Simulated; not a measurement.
Rock-salt AgBr, treated with r²SCAN (plane waves, PAW).

Settings: plane-wave cutoff 560 eV, 10×10×10 k mesh, Fermi–Dirac smearing 0.01 eV, no spin polarisation, scalar-relativistic PAW data made under PBE.

Pressure at four volumes; x = ln(V/24.197 Å³). One pressure is withheld.

| V (Å³/atom) | x | P (GPa) |
|---|---|---|
| 22.745 | -0.0619 | ? |
| 23.229 | -0.0408 | 2.06 |
| 24.197 | 0.0000 | 0.00 |
| 25.649 | 0.0583 | -2.27 |

Q: Pass a parabola P(x) through the three rows shown, estimate the bulk modulus and its pressure derivative near zero pressure, and predict the withheld pressure.

A: Slopes between the rows: (0.00 − (2.06))/(0.0000 − (-0.0408)) = -50.49 and (-2.27 − (0.00))/(0.0583 − (0.0000)) = -38.94 GPa. Their difference over the span 0.0991 is c = 11.55/0.0991 = 116.5 GPa, so P(x) = 2.06 + (-50.49)(x − (-0.0408)) + 116.5 (x − (-0.0408))(x − (0.0000)). At the middle row B = −dP/dx = −[-50.49 + 116.5 × 0.0408] = 45.7 GPa, and B′ = dB/dP = 2c/B = 5.1. At x = -0.0619 the parabola gives 3.28 GPa; the run gives 3.30 GPa. The Birch–Murnaghan fit to the energies at all volumes has B0 = 45.4 GPa and B′ = 5.2.

Measured, for comparison: bulk modulus 43.8 GPa (195 K, not corrected to a static lattice; as tabulated in Jochym and Parlinski (2001), arXiv:1301.6254). Computed less measured: bulk modulus +3.7 % (against room or unstated temperature, where such soft solids are markedly softer). A static lattice is as a rule a little smaller and stiffer than an uncorrected measurement, which can account for part of this in the bulk modulus.

The program is a quantum-chemistry and plane-wave code.
